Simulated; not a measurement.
According to the unnamed program at the PBEsol level (PAW), ReB2 in the hexagonal phase (P6_3/mmc; Re on 2c, B on 4f) relaxes to a = 2.890 Å, c = 7.456 Å. Against the elements it lies at -0.46 eV/atom, with no fitted shifts.

Electronic character: metallic (no gap). Gap from PBEsol with spin–orbit coupling: none (metallic).

An equation-of-state fit gives a bulk modulus of 347 GPa. The relaxed-ion elastic constants in GPa are C11 = 661, C12 = 169, C13 = 132, C33 = 1060, C44 = 280. The elastic constants imply a Debye temperature near 745 K. The highest mode at Γ lies at 795 cm^-1.

Measured, for comparison: ΔH_f (eV/atom) -0.22 [room temperature; 298 K; as given in Amanda Wang, Ryan Kingsbury, Matthew McDermott et al., Scientific Reports (2021), doi:10.1038/s41598-021-94550-5] against -0.46. The calculation is for a static lattice.

The first step of the workflow began from a Materials Project structure, measured or hypothetical; the Crystallography Open Database files this formula in space group No. 194, but the cells were not matched. Whether it is the stable phase at ambient conditions was not checked. Symmetry was held in the PBEsol relaxation; of distortions, only those at the zone centre were tested. The run is not spin-polarised. As this level gives no gap, shear constants depend on the k-mesh and smearing (Fermi–Dirac, 0.1 eV here). As this level gives no gap, phonon frequencies hold no LO–TO term and depend on the k-mesh and smearing (Fermi–Dirac, 0.1 eV here). The references are the lowest solids computed at this level, not always the standard phases. Spin–orbit coupling is left out wherever it is not named.

Potentials: the later of the program's two PAW sets.
